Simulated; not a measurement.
In r²SCAN (plane waves, PAW), Ru in the hcp (Mg type) structure (P6_3/mmc) relaxes to a = 2.704 Å, c = 4.264 Å. Ru has 12 nearest neighbours from 2.64 Å (anticuboctahedral).

Electronic character: metallic (no gap). Gap from r²SCAN with spin–orbit coupling: none (metallic).

An equation-of-state fit gives a bulk modulus of 337 GPa. The highest mode at Γ lies at 256 cm⁻¹.

Measured, for comparison: V (Å³/atom) 13.45 [static lattice; 0 K; as given in K. Lejaeghere, V. Van Speybroeck, G. Van Oost et al., Critical reviews in solid state and materials sciences (2013), arXiv:1204.2733] against 13.50; B₀ (GPa) 318 [static lattice; 0 K; as given in Vázquez-Parga, Fernández-Martínez, Viñes, J. Chem. Theory Comput. (2023), doi:10.1021/acs.jctc.3c00612] against 337. The calculation is for a static lattice.

The cell was relaxed with r²SCAN under the symmetry of its start; of distortions, only those at the zone centre were tested. No spin polarisation was allowed. As this level gives no gap, phonon frequencies hold no LO–TO term and depend on the k-mesh and smearing (Fermi–Dirac, 0.1 eV here). Axis ratios of metals converge slowly with the k-mesh, so a and c are less sure than the volume. Scalar-relativistic: spin–orbit coupling is off unless named, which matters more the heavier the elements.

Potentials: the later of the program's two PAW sets.
